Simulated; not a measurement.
**PH+ (doublet): correlated methods under varied settings at distance P1–H2 = 2.318 Å**

Aim: run PH+ (doublet) at one geometry under a spread of methods and options, and see what each costs and gives.

Computed with an electronic-structure code, Gaussian basis. Level: the settings change from run to run.

27 further runs of the same task are left out: 1 for a known fault of the program, 20 that didn't finish, 6 set aside as unsound or not needed.

## 1. The geometry

The geometry derives from a PBE0/def2-TZVP stationary point (not a proven minimum). One bond is set to the value named and the two fragments are kept rigid.

2 atoms, charge 1, spin multiplicity 2.

Atoms are counted from 1 here; the program's logs count them from 0.

No contacts short enough for the rule that draws bonds.

As a file:

```xyz
2

P     0.00000    0.00000    0.00000
H     0.00000    0.00000    2.31800
```

## 2. CISD/STO-3G

Contents of in.yaml:

```yaml
crystal:
  periodic: [false, false, false]
  atoms:
    - {symbol: P, position_ang: [0.000000, 0.000000, 0.000000]}
    - {symbol: H, position_ang: [0.000000, 0.000000, 2.318000]}
basis:
  gaussian: {orbitals: STO-3G}
total_charge: 1
magnetization: {spin_polarized: false, initial_magnetization: 1}
correlation: {active_space: {ras: {orbitals: [2, 1, 2], electrons: 5, max_holes: 2, max_particles: 2}, fixed_orbitals: true}}
output: {forces: true}
```

Command:

```bash
$ dft run in.yaml --threads 1 --pin off --events-out ev --progress --plain --max-ram 2393MiB
```

The log of the run:

```text
Functional definition: HF
  name "HF"
  cite "Fock, Z. Phys. 61, 126 (1930) doi:10.1007/BF01340294"
  parent pbe
  exchange = exact_x
  correlation = 0
102 factors; integrals over basis functions are off by at most 2.3e-5 eV
mean field evaluation 1: about -9170.6101 eV, gradient 5.1e0 eV
mean field evaluation 2: about -9170.6057 eV, gradient 5.1e0 eV
mean field evaluation 4: about -9170.8123 eV, gradient 1.7e-1 eV
mean field evaluation 8: about -9170.8124 eV, gradient 3.5e-4 eV
mean field evaluation 16: about -9170.7219 eV, gradient 3.4e0 eV
mean field evaluation 32: about -9170.8124 eV, gradient 5.8e-4 eV
mean field evaluation 64: about -9168.7009 eV, gradient 7.2e0 eV
mean field evaluation 96: about -9170.8185 eV, gradient 2.1e-2 eV
mean field -9170.81240786 eV, -337.0211397888 hartree, gradient 3.3e-7 eV, S^2 0.750000; 9 other end points of the search recorded, 0 dependent functions left out
reference -9170.81240786 eV, -337.0211397888 hartree; 8, 7 occupied and 2, 3 virtual orbitals, 102 factors
state -9173.69270240 eV, -337.1269886609 hartree
the calculation of the forces begins
Total energy: -9173.69270240 eV, -337.1269886609 hartree
Atom 0 at     0.000000     0.000000     0.000000 Å, force     0.000000     0.000000     2.335100 eV/Å
Atom 1 at     0.000000     0.000000     2.318000 Å, force    -0.000000    -0.000000    -2.335100 eV/Å
Dipole moment:     0.000000    -0.000000     0.008593 e Å
```

Run time: 0.12 s. Hardware: 1 thread of Arm Neoverse V1, shared host.

From the report: 17 determinants.

## 3. CCSD on UHF/cc-pVTZ

Contents of in.yaml:

```yaml
crystal:
  periodic: [false, false, false]
  atoms:
    - {symbol: P, position_ang: [0.000000, 0.000000, 0.000000]}
    - {symbol: H, position_ang: [0.000000, 0.000000, 2.318000]}
basis:
  gaussian: {orbitals: cc-pVTZ, fitting: {mean_field: def2-universal-jkfit}}
total_charge: 1
magnetization: {spin_polarized: true, initial_magnetization: 1}
correlation: {method: ccsd, electrons: all}
scf: {lower_state_search: off}
```

The command is unchanged.

The log of the run, shortened:

```text
Functional definition: HF
  name "HF"
  cite "Fock, Z. Phys. 61, 126 (1930) doi:10.1007/BF01340294"
  parent pbe
[...]
146 factors; integrals over basis functions are off by at most 1.5e0 eV
[...]
mean field -9275.37826951 eV, -340.8638643271 hartree, gradient 4.6e-6 eV, S^2 1.481798; 0 other end points of the search recorded, 0 dependent functions left out
reference -9275.37826951 eV, -340.8638643271 hartree; 8, 7 occupied and 40, 41 virtual orbitals, 146 factors
second order -3.00402039 eV of doubles, -0.00000000 eV of singles
cycle   1  -3.40863206 eV  change   -4.0e-1 eV  update   6.3e-2
[...]
cycle  14  -3.91695821 eV  change    1.5e-5 eV  update   8.7e-6
Total energy: -9279.29522772 eV, -341.0078098865 hartree
Checks for a lower state left out: stability, starts, cluster_reference, orbital_swaps, neighbouring_geometries, increment
```

It took 0.81 s on 1 thread of Arm Neoverse V1, shared host.

From the report: ⟨S²⟩ of the determinant 1.482 (pure doublet: 0.75); correlation -3.9170 eV; T1 0.053; largest double amplitude 0.26. The determinant is far from a pure spin state, so its energy mixes those of several spin states (harmless only where they are near-degenerate, as at dissociation).

## 4. CCSD on UHF/def2-mTZVP

Contents of in.yaml:

```yaml
crystal:
  periodic: [false, false, false]
  atoms:
    - {symbol: P, position_ang: [0.000000, 0.000000, 0.000000]}
    - {symbol: H, position_ang: [0.000000, 0.000000, 2.318000]}
basis:
  gaussian: {orbitals: def2-mTZVP}
total_charge: 1
magnetization: {spin_polarized: true, initial_magnetization: 1}
hamiltonian: {pseudopotentials: {relativity: scalar}}
correlation: {method: ccsd, electrons: outside_noble_gas}
output: {forces: true}
```

The command is unchanged.

The log of the run, shortened:

```text
Functional definition: HF
  name "HF"
  cite "Fock, Z. Phys. 61, 126 (1930) doi:10.1007/BF01340294"
  parent pbe
[...]
210 factors; integrals over basis functions are off by at most 3.8e-4 eV
[...]
mean field -9294.97990327 eV, -341.5842110815 hartree, gradient 1.1e-6 eV, S^2 1.499317; 18 other end points of the search recorded, 0 dependent functions left out
determinant -9294.97990327 eV, -341.5842110815 hartree, with singles and doubles -9297.26466047 eV, -341.6681743601 hartree
determinant -9294.90018062 eV, -341.5812813280 hartree, with singles and doubles -9296.79315885 eV, -341.6508469952 hartree
determinant -9294.58398819 eV, -341.5696614708 hartree, with singles and doubles -9297.05369430 eV, -341.6604214961 hartree
determinant -9294.47457546 eV, -341.5656406272 hartree, with singles and doubles -9296.45696338 eV, -341.6384920393 hartree
[...]
determinant -9293.91643077 eV, -341.5451291880 hartree, with singles and doubles -9297.28599486 eV, -341.6689583842 hartree
5 core orbitals not correlated: weight in the atoms' cores, before any rotation towards them, 1.000 or more for the frozen orbitals, at most 0.000 for the correlated occupied ones
reference -9294.97990327 eV, -341.5842110815 hartree; 3, 2 occupied and 17, 18 virtual orbitals, 210 factors
second order -1.44831585 eV of doubles, -0.00000000 eV of singles
cycle   1  -2.30737775 eV  change    6.6e-7 eV  update   2.1e-6
[...]
cycle   6  -2.30738125 eV  change    3.1e-8 eV  update   1.3e-8
WARN: the results are in doubt because among natural orbitals full CI differs from the method by -0.098 eV
[...]
Total energy: -9297.28728452 eV, -341.6690057784 hartree
Relativity: scalar
Atom 0 at     0.000000     0.000000     0.000000 Å, force    -0.000000    -0.000000     1.965325 eV/Å
Atom 1 at     0.000000     0.000000     2.318000 Å, force     0.000000     0.000000    -1.965325 eV/Å
Dipole moment:    -0.000000     0.000000     0.101679 e Å
In doubt: among natural orbitals full CI differs from the method by -0.098 eV
```

It took 1.6 s on 1 thread of Arm Neoverse V1, shared host.

From the report: ⟨S²⟩ of the determinant 1.499 (pure doublet: 0.75); correlation -2.3074 eV; T1 0.085; largest double amplitude 0.29. The determinant is far from a pure spin state, so its energy mixes those of several spin states (harmless only where they are near-degenerate, as at dissociation). Mind the lines of doubt at the end of the log.

## 5. CCSD(T) on ROHF/cc-pVTZ

Contents of in.yaml:

```yaml
crystal:
  periodic: [false, false, false]
  atoms:
    - {symbol: P, position_ang: [0.000000, 0.000000, 0.000000]}
    - {symbol: H, position_ang: [0.000000, 0.000000, 2.318000]}
basis:
  gaussian: {orbitals: cc-pVTZ}
total_charge: 1
magnetization: {spin_polarized: false, initial_magnetization: 1}
correlation: {method: ccsd_t, electrons: outside_noble_gas}
accuracy: high
```

The command is unchanged.

The log of the run, shortened:

```text
Functional definition: HF
  name "HF"
  cite "Fock, Z. Phys. 61, 126 (1930) doi:10.1007/BF01340294"
  parent pbe
[...]
586 factors; integrals over basis functions are off by at most 4.0e-9 eV
[...]
mean field -9274.31977918 eV, -340.8249655250 hartree, gradient 2.3e-8 eV, S^2 0.750000; 4 other end points of the search recorded, 0 dependent functions left out
[...]
determinant -9274.31977918 eV, -340.8249655250 hartree, with singles and doubles -9278.33079498 eV, -340.9723676372 hartree
determinant -9273.25858448 eV, -340.7859673391 hartree, with singles and doubles -9276.44126275 eV, -340.9029286085 hartree
determinant -9272.34252814 eV, -340.7523028898 hartree, with singles and doubles -9275.65545085 eV, -340.8740505537 hartree
unrestricted determinant -9275.38972758 eV, -340.8642854035 hartree, S^2 1.6082
5 core orbitals not correlated: weight in the atoms' cores, before any rotation towards them, 1.000 or more for the frozen orbitals, at most 0.000 for the correlated occupied ones
reference -9274.31977918 eV, -340.8249655250 hartree; 3, 2 occupied and 40, 41 virtual orbitals, 586 factors
second order -2.84077877 eV of doubles, -0.08930333 eV of singles
cycle   1  -3.91092589 eV  change   -9.4e-2 eV  update   2.4e-2
[...]
cycle  29  -3.93683770 eV  change  -2.0e-10 eV  update  1.8e-10
perturbative correction -0.17573906 eV, -0.0064582912 hartree
Total energy: -9278.43235593 eV, -340.9760999331 hartree
```

Wall time 3 s (1 thread of Arm Neoverse V1, shared host).

From the report: correlation -4.1126 eV; T1 0.044; largest double amplitude 0.28.

## 6. MP2 on UHF/aug-cc-pVDZ

Contents of in.yaml:

```yaml
crystal:
  periodic: [false, false, false]
  atoms:
    - {symbol: P, position_ang: [0.000000, 0.000000, 0.000000]}
    - {symbol: H, position_ang: [0.000000, 0.000000, 2.318000]}
basis:
  gaussian: {orbitals: aug-cc-pVDZ}
total_charge: 1
magnetization: {spin_polarized: true, initial_magnetization: 1}
correlation: {method: mp2, electrons: outside_noble_gas}
```

The command is unchanged.

The log of the run, shortened:

```text
Functional definition: HF
  name "HF"
  cite "Fock, Z. Phys. 61, 126 (1930) doi:10.1007/BF01340294"
  parent pbe
[...]
363 factors; integrals over basis functions are off by at most 8.9e-4 eV
[...]
mean field -9275.16691967 eV, -340.8560973641 hartree, gradient 1.1e-7 eV, S^2 1.547266; 20 other end points of the search recorded, 0 dependent functions left out
5 core orbitals not correlated: weight in the atoms' cores, before any rotation towards them, 1.000 or more for the frozen orbitals, at most 0.000 for the correlated occupied ones
reference -9275.16691967 eV, -340.8560973641 hartree; 3, 2 occupied and 28, 29 virtual orbitals, 363 factors
second order -1.52628995 eV of doubles, -0.00000000 eV of singles
Total energy: -9276.69320963 eV, -340.9121874852 hartree
```

Run time: 0.9 s. Hardware: 1 thread of Arm Neoverse V1, shared host.

From the report: ⟨S²⟩ of the determinant 1.547 (pure doublet: 0.75). The determinant is far from a pure spin state, so its energy mixes those of several spin states (harmless only where they are near-degenerate, as at dissociation).

## 7. NEVPT4(SD)(3,5)/def2-SVPD

Contents of in.yaml:

```yaml
crystal:
  periodic: [false, false, false]
  atoms:
    - {symbol: P, position_ang: [0.000000, 0.000000, 0.000000]}
    - {symbol: H, position_ang: [0.000000, 0.000000, 2.318000]}
basis:
  gaussian: {orbitals: def2-SVPD}
total_charge: 1
magnetization: {spin_polarized: false, initial_magnetization: 1}
correlation: {method: fic_nevpt4_sd, electrons: outside_noble_gas, active_space: {window: {electrons: 3, orbitals: 5}}}
```

The command is unchanged.

The log of the run:

```text
Functional definition: HF
  name "HF"
  cite "Fock, Z. Phys. 61, 126 (1930) doi:10.1007/BF01340294"
  parent pbe
  exchange = exact_x
  correlation = 0
294 factors; integrals over basis functions are off by at most 7.1e-4 eV
mean field evaluation 1: about -9270.9714 eV, gradient 4.2e0 eV
mean field evaluation 2: about -9270.9715 eV, gradient 4.2e0 eV
mean field evaluation 4: about -9271.0936 eV, gradient 2.6e-1 eV
mean field evaluation 8: about -9271.0940 eV, gradient 1.8e-6 eV
mean field evaluation 16: about -9271.0940 eV, gradient 2.3e-6 eV
mean field -9271.09400563 eV, -340.7064205336 hartree, gradient 1.8e-6 eV, S^2 0.750000; 2 other end points of the search recorded, 0 dependent functions left out
reference -9271.09400563 eV, -340.7064205336 hartree; 8, 7 occupied and 24, 25 virtual orbitals, 294 factors
state -9272.74303741 eV, -340.7670213338 hartree
state -9272.74303741 eV, -340.7670213338 hartree; corrected -9274.79826601 eV, -340.8425495916 hartree
Total energy: -9274.79826601 eV, -340.8425495916 hartree
```

Wall time 0.93 s (1 thread of Arm Neoverse V1, shared host).

From the report: 26 determinants; active occupations 1.74, 1.00, 0.26, 0.01, 0.00.

## 8. HF/6-31G*

Contents of in.yaml:

```yaml
crystal:
  periodic: [false, false, false]
  atoms:
    - {symbol: P, position_ang: [0.000000, 0.000000, 0.000000]}
    - {symbol: H, position_ang: [0.000000, 0.000000, 2.318000]}
basis:
  gaussian: {orbitals: "6-31G*", point_charges: [{charge: 0.50, position_ang: [4.292, -0.922, -0.477]}]}
total_charge: 1
magnetization: {spin_polarized: true, initial_magnetization: 1}
hamiltonian: {xc: hf}
accuracy: high
output: {orbitals: {seedname: orbitals}}
```

Launched as before.

The log of the run, shortened:

```text
Functional definition: HF
  name "HF"
  cite "Fock, Z. Phys. 61, 126 (1930) doi:10.1007/BF01340294"
  parent pbe
[...]
312 factors; integrals over basis functions are off by at most 3.8e-9 eV
[...]
mean field -9272.94187235 eV, -340.7743283829 hartree, gradient 8.5e-8 eV, S^2 1.486234; 7 other end points of the search recorded, 0 dependent functions left out
reference -9272.94187235 eV, -340.7743283829 hartree; 8, 7 occupied and 13, 14 virtual orbitals, 312 factors
Total energy: -9272.94187235 eV, -340.7743283829 hartree
```

It took 0.33 s on 1 thread of Arm Neoverse V1, shared host.

From the report: ⟨S²⟩ of the determinant 1.486 (pure doublet: 0.75). The determinant is far from a pure spin state, so its energy mixes those of several spin states (harmless only where they are near-degenerate, as at dissociation).

## 9. HF/x2c-TZVPPall

Contents of in.yaml:

```yaml
crystal:
  periodic: [false, false, false]
  atoms:
    - {symbol: P, position_ang: [0.000000, 0.000000, 0.000000]}
    - {symbol: H, position_ang: [0.000000, 0.000000, 2.318000]}
basis:
  gaussian: {orbitals: x2c-TZVPPall}
total_charge: 1
magnetization: {spin_polarized: false, initial_magnetization: 1}
hamiltonian: {xc: hf, pseudopotentials: {relativity: none}}
scf: {lower_state_search: off}
output: {orbitals: {seedname: orbitals}}
```

Launched as before.

The log of the run, shortened:

```text
Functional definition: HF
  name "HF"
  cite "Fock, Z. Phys. 61, 126 (1930) doi:10.1007/BF01340294"
  parent pbe
[...]
401 factors; their error is unknown
[...]
mean field -9270.70976799 eV, -340.6923000608 hartree, gradient 7.5e-7 eV, S^2 0.750000; 0 other end points of the search recorded, 0 dependent functions left out
reference -9270.70976799 eV, -340.6923000608 hartree; 8, 7 occupied and 48, 49 virtual orbitals, 401 factors
WARN: the results are in doubt because the basis set is contracted for relativity, which is off
Total energy: -9270.70976799 eV, -340.6923000608 hartree
In doubt: the basis set is contracted for relativity, which is off
Checks for a lower state left out: stability, starts, cluster_reference, orbital_swaps, neighbouring_geometries, increment
```

Run time: 0.15 s. Hardware: 1 thread of Arm Neoverse V1, shared host.

The program marks this result as in doubt; its last lines say why.

## 10. CCSD on UHF/cc-pVTZ

Contents of in.yaml:

```yaml
crystal:
  periodic: [false, false, false]
  atoms:
    - {symbol: P, position_ang: [0.000000, 0.000000, 0.000000]}
    - {symbol: H, position_ang: [0.000000, 0.000000, 2.318000]}
basis:
  gaussian: {orbitals: cc-pVTZ}
total_charge: 1
magnetization: {spin_polarized: true, initial_magnetization: 1}
correlation: {method: ccsd, electrons: outside_noble_gas, diis_vectors: 4}
scf: {omitted_lower_state_checks: [cluster_reference]}
```

Launched as before.

The log of the run, shortened:

```text
Functional definition: HF
  name "HF"
  cite "Fock, Z. Phys. 61, 126 (1930) doi:10.1007/BF01340294"
  parent pbe
[...]
264 factors; integrals over basis functions are off by at most 1.0e-3 eV
[...]
mean field -9275.38972782 eV, -340.8642854125 hartree, gradient 1.9e-6 eV, S^2 1.608153; 20 other end points of the search recorded, 0 dependent functions left out
5 core orbitals not correlated: weight in the atoms' cores, before any rotation towards them, 1.000 or more for the frozen orbitals, at most 0.000 for the correlated occupied ones
reference -9275.38972782 eV, -340.8642854125 hartree; 3, 2 occupied and 40, 41 virtual orbitals, 264 factors
second order -1.86184091 eV of doubles, -0.00000000 eV of singles
cycle   1  -2.26980621 eV  change   -4.1e-1 eV  update   6.2e-2
[...]
cycle  37  -2.84613636 eV  change    1.5e-6 eV  update   5.8e-7
WARN: the results are in doubt because among natural orbitals full CI differs from the method by -0.124 eV
Total energy: -9278.23586418 eV, -340.9688789944 hartree
In doubt: among natural orbitals full CI differs from the method by -0.124 eV
Checks for a lower state left out: cluster_reference
```

Wall time 1.5 s (1 thread of Arm Neoverse V1, shared host).

From the report: ⟨S²⟩ of the determinant 1.608 (pure doublet: 0.75); correlation -2.8461 eV; T1 0.240; largest double amplitude 0.30. The determinant is far from a pure spin state, so its energy mixes those of several spin states (harmless only where they are near-degenerate, as at dissociation). Mind the lines of doubt at the end of the log.

## 11. All runs side by side

Where basis and cores are those of an earlier FCI/cc-pVTZ run (-9278.4822 eV), and the state is the same kind, the miss against it is given. † marks a result that the program doubts.

```
                                    level         correlated  functions  energy (eV)  from FCI (meV)    time
                              CISD/STO-3G  outside noble gas         10   -9173.6927                  0.12 s
                      CCSD on UHF/cc-pVTZ                all         48   -9279.2952                  0.81 s
CCSD on UHF/def2-mTZVP (relativity set) †  outside noble gas         25   -9297.2873                   1.6 s
                  CCSD(T) on ROHF/cc-pVTZ  outside noble gas         48   -9278.4324            49.8     3 s
                   MP2 on UHF/aug-cc-pVDZ  outside noble gas         36   -9276.6932                   0.9 s
                NEVPT4(SD)(3,5)/def2-SVPD  outside noble gas         32   -9274.7983                  0.93 s
        HF/6-31G* (beside a point charge)                            21   -9272.9419                  0.33 s
                        HF/x2c-TZVPPall †                            56   -9270.7098                  0.15 s
                    CCSD on UHF/cc-pVTZ †  outside noble gas         48   -9278.2359           246.3   1.5 s
```

## 12. Outcome

| quantity | value |
| --- | --- |
| runs | 9 |
| quickest | CISD/STO-3G, 0.12 s |
| slowest | CCSD(T) on ROHF/cc-pVTZ, 3 s |

What this shows: Total energies in different bases, with other cores or another treatment of relativity can't be set against each other. CCSD(T) on ROHF/cc-pVTZ took 25 times as long as CISD/STO-3G; the jobs differ in more than the method. Among the correlated runs with a miss given, it spans +50 to +246 meV.
